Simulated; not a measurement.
## Property card for Na

Na:
Space group Im-3m (No. 229); a = b = c = 4.197 Å, α = β = γ = 90.00°

| atom | site | symmetry | x | y | z |
|---|---|---|---|---|---|
| Na | 2a | m-3m | 0.0000 | 0.0000 | 0.0000 |
(The calculation used a cell of 1 atom; values per cell refer to that cell.)

Space group Im-3m (No. 229), bcc (W type); conventional cell a = b = c = 4.197 Å, α = β = γ = 90.00°.

Method: PBE (plane waves, PAW). Geometry: relaxed at this level of theory. Other levels are named where they apply.

**Cell and energy**

```
Item                 Result
---------------  ----------
Volume per atom    36.96 Å³
Density          1.03 g/cm³
```

**Electronic structure**

```
Property                                                                     Value
------------------------------------  --------------------------------------------
Electronic character                                             metallic (no gap)
Density of states at the Fermi level  0.47 states/eV per atom (mean over ±0.08 eV)
```

**Mechanics**

```
Item                                                                           Value
--------------------------------------------  --------------------------------------
Bulk modulus (Birch–Murnaghan fit)                                           7.8 GPa
Pressure derivative B′                                                           3.7
Elastic constants (relaxed ions, GPa)                C11 = 8.7, C12 = 7.3, C44 = 6.2
Mechanical stability                          stable (all eigenvalues of C positive)
Hill bulk and shear moduli                                           7.8 and 2.7 GPa
Young's modulus                                                              7.3 GPa
Poisson's ratio                                                                 0.34
Debye temperature from the elastic constants                                   163 K
```

Measured values beside these (the calculation is for a static lattice, so differences also hold thermal and zero-point effects unless the basis says static lattice):

| quantity | measured | PBE | basis and source |
|---|---|---|---|
| a (Å) | 4.214 | 4.197 | static lattice; 0 K; static lattice: zero-point anharmonic expansion removed; as given in Daniel Mejia-Rodriguez, S. B. Trickey, Physical review. B. (2018), arXiv:1807.09216 |
| B₀ (GPa) | 7.9 | 7.8 | static lattice; 0 K; 0 K value with the zero-point phonon effect removed; as given in Daniel Mejia-Rodriguez, S. B. Trickey, Physical review. B. (2018), arXiv:1807.09216 |
| C11 (GPa) | 8.2 | 8.7 | temperature not stated; as given in arXiv:1601.06701 |
| C12 (GPa) | 6.7 | 7.3 | temperature not stated; as given in arXiv:1601.06701 |
| C44 (GPa) | 5.5 | 6.2 | temperature not stated; as given in arXiv:1601.06701 |

The cell was relaxed with PBE under the symmetry of its start. As this level gives no gap, shear constants depend on the k-mesh and smearing (Fermi–Dirac, 0.1 eV here).

Potentials: the later of the program's two PAW sets.
